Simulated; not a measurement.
Molecule: CN (charge 0, doublet). SMILES: [C]#N
Coordinates optimised at B3LYP-D3(BJ)/def2-TZVP:
```
C
N 1 1.1622
```
Charge 0, spin multiplicity 2.

Wanted: enthalpy of formation at 298 K, in kcal/mol. Set-up: non-relativistic; open shells spin-unrestricted; no spin-orbit coupling; six Cartesian d functions in 6-31G* and its kin unless marked 5d. Ab initio and DFT rows: single points at B3LYP-D3(BJ) geometries, with unscaled harmonic terms from B3LYP/6-31G* at its own minima, enthalpies of formation by atomisation with measured atoms. A UHF reference is markedly spin-contaminated in at least one set, which strains HF and MP2.

```json
[
 {"species": "[C]#N", "coefficient": "+1", "E at HF/6-31G*, Eh": "-92.20483", "E at wB97M-V/def2-TZVPD, Eh": "-92.71931", "H(298 K) - E, kcal/mol": "5.16"},
 {"species": "C atom", "coefficient": "-1", "E at HF/6-31G*, Eh": "-37.68086", "E at wB97M-V/def2-TZVPD, Eh": "-37.84643", "H(298 K) - E, kcal/mol": "-"},
 {"species": "N atom", "coefficient": "-1", "E at HF/6-31G*, Eh": "-54.38544", "E at wB97M-V/def2-TZVPD, Eh": "-54.59266", "H(298 K) - E, kcal/mol": "-"}
]
```

The atoms take no thermal term, since their enthalpies of formation at 0 K are used: the result is the sum of coefficient times E, plus the molecule's thermal term, plus number times (enthalpy of formation minus H(298) - H(0)) over the atoms. Measured values of the atoms (G2/97 table in ASE), kcal/mol:

```csv
atom,number,enthalpy of formation of the gas at 0 K,H(298) - H(0) of the element's standard state
C,1,169.98,0.25
N,1,112.53,1.04
```

Measured values: G2/97 table in ASE (Curtiss et al.); they hold spin-orbit and core effects, anharmonicity.  Value to compare with, the measured value: 104.9 kcal/mol. 1 Eh = 627.5095 kcal/mol.

Q: Work the quantity out at each level, and compare with the measured value.

A: 
- HF/6-31G*: the sum of coefficient times E is -0.13853 Eh, or -86.93 kcal/mol; the thermal terms add 5.16; the atoms' measured terms add 281.22. Result: 199.5 kcal/mol. Its error against the measured value is 94.6 kcal/mol.
- wB97M-V/def2-TZVPD: the sum of coefficient times E is -0.28022 Eh, or -175.84 kcal/mol; the thermal terms add 5.16; the atoms' measured terms add 281.22. Result: 110.5 kcal/mol. Its error against the measured value is 5.6 kcal/mol.
